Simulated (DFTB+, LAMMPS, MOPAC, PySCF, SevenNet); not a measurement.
Equilibrium lattice constant a of cubic BN: levels of theory against measurement

Reference value: 3.593 Å (measured, corrected for zero-point motion; as tabulated in Goldzak et al. (2022), arXiv:2208.04865).

**Question.** What do ExTeP BN.extep, DFTB cp2k-nonscc, PM7 semi-empirical Hartree-Fock (MOPAC), SevenNet-0, PBE, Hartree–Fock, MP2 give, and how far is each from the reference?

**Answer.** 
```json
[
 {"level (code)": "ExTeP BN.extep (LAMMPS)", "value (Å)": "3.557", "error (%)": "-1.00"},
 {"level (code)": "DFTB cp2k-nonscc (DFTB+)", "value (Å)": "3.702", "error (%)": "+3.03"},
 {"level (code)": "PM7 semi-empirical Hartree-Fock (MOPAC) (MOPAC)", "value (Å)": "3.727", "error (%)": "+3.73"},
 {"level (code)": "SevenNet-0 (SevenNet)", "value (Å)": "3.619", "error (%)": "+0.72"},
 {"level (code)": "PBE (PySCF)", "value (Å)": "3.628 ± 0.02", "error (%)": "+0.97"},
 {"level (code)": "Hartree–Fock (PySCF)", "value (Å)": "3.605 ± 0.02", "error (%)": "+0.33"},
 {"level (code)": "MP2 (PySCF)", "value (Å)": "3.606 ± 0.02", "error (%)": "+0.36"}
]
```

Leaving aside ExTeP BN.extep, which can be fitted to such values or carry a doubt: Nearest by central value, and alike: Hartree–Fock (+0.33 %), MP2 (+0.36 %); with bars of 0.02 Å, their lead over SevenNet-0 and PBE is not settled. Farthest off: PM7 semi-empirical Hartree-Fock (MOPAC) (+3.73 %, a rough value) and DFTB cp2k-nonscc (+3.03 %), whose order is not settled. Within 0.5 % by central value: Hartree–Fock, MP2, but their bars are wider than that limit. All 6 values lie above the reference, but those of Hartree–Fock and MP2 by less than their bars.

A ± on a computed value is a rough bar: the spread of its extrapolation, a floor set from checks against published values, or a statistical error. DFTB cp2k-nonscc: this tight-binding set is not self-consistent in the charges. PM7 semi-empirical Hartree-Fock (MOPAC): the method was fitted mainly to molecules. PM7 semi-empirical Hartree-Fock (MOPAC): the run uses a supercell at the zone centre in place of a k mesh, and at the relaxed cell the pressure from the stress (0.2 GPa) disagrees with that from the energy (−5.8 GPa), so its lattice constant is rough.

Empirical potentials (ExTeP BN.extep) are fitted to chosen data, which need not cover the solid at hand: agreement can be built in, and what lay outside the fit can be far off. Machine-learned potentials (SevenNet-0) are trained on DFT data, which may include these solids.

Differences are worked out from the printed values.
